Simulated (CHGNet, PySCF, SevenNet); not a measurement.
# Rock-salt SnTe (cubic form, which distorts at low temperature), lattice constant a

Reference value: 6.316 Å (measured, room temperature, no zero-point or thermal correction; as tabulated in Maiti et al. (2022), arXiv:2109.01420).

Q: What do CHGNet 0.3.0, CHGNet-r²SCAN, SevenNet-0, PBE give, and how far is each from the reference?

A: 
| level (code) | value (Å) | difference (%) |
|---|---|---|
| CHGNet 0.3.0 (CHGNet) | 6.416 | +1.58 |
| CHGNet-r²SCAN (CHGNet) | 6.361 | +0.71 |
| SevenNet-0 (SevenNet) | 6.409 | +1.47 |
| PBE (PySCF) | 6.426 ± 0.02 | +1.74 |

The best agreement in this table is that of CHGNet-r²SCAN (+0.71 %). Farthest off: CHGNet 0.3.0 (+1.58 %), PBE (+1.74 %). All 4 levels lie above the reference.

The measured value isn't corrected to a static lattice, so vibrations enter the comparison. A static lattice is as a rule a little smaller than the measured one.  A ± on a computed value is a rough bar: the spread of its extrapolation, a floor set from checks against published values, or a statistical error. PBE: symmetry holds this phase in the static calculation, where it need not be a minimum.

Machine-learned potentials (CHGNet 0.3.0, CHGNet-r²SCAN, SevenNet-0) are trained on DFT data, which may include these solids.

Differences are worked out from the printed values.
